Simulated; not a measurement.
Ag2O:
```cif
data_Ag4O2
_chemical_formula_sum 'Ag4 O2'
_space_group_name_H-M_alt 'P 1'
_space_group_IT_number 1
_cell_length_a 4.81205
_cell_length_b 4.81205
_cell_length_c 4.81205
_cell_angle_alpha 90.000
_cell_angle_beta 90.000
_cell_angle_gamma 90.000
loop_
_space_group_symop_operation_xyz
  'x, y, z'
loop_
_atom_site_label
_atom_site_type_symbol
_atom_site_fract_x
_atom_site_fract_y
_atom_site_fract_z
_atom_site_occupancy
Ag1 Ag 0.25000 0.25000 0.75000 1
Ag2 Ag 0.25000 0.75000 0.25000 1
Ag3 Ag 0.75000 0.75000 0.75000 1
Ag4 Ag 0.75000 0.25000 0.25000 1
O1 O 0.00000 0.00000 0.00000 1
O2 O 0.50000 0.50000 0.50000 1
```

Relaxed with PBE.

### Question
Decompose the optical modes at the zone centre into irreducible representations, and say which are infrared and Raman allowed.

### Answer
Point group m-3m: Γ_opt = A2u + Eu + 2T1u + T2g + T2u. Infrared: T1u. Raman: T2g.

### Question
Assign frequencies (DFPT, the unnamed program at the PBE level (PAW)).

### Answer
T2u 44, Eu 58, T1u 93, A2u 238, T2g 404, T1u 511 cm⁻¹.

Space group Pn-3m. The cell was relaxed with PBE under the symmetry of its start; of distortions, only those at the zone centre were tested. The run is not spin-polarised. The measured gap is 1.20 eV (photoconductivity; temperature not stated; as given in Jiangang He, Cesare Franchini, Journal of Physics Condensed Matter (2017), arXiv:1706.08159), which this level misses. As this level gives no gap, phonon frequencies hold no LO–TO term and depend on the k-mesh and smearing (Fermi–Dirac, 0.1 eV here).

Potentials: the later of the program's two PAW sets.
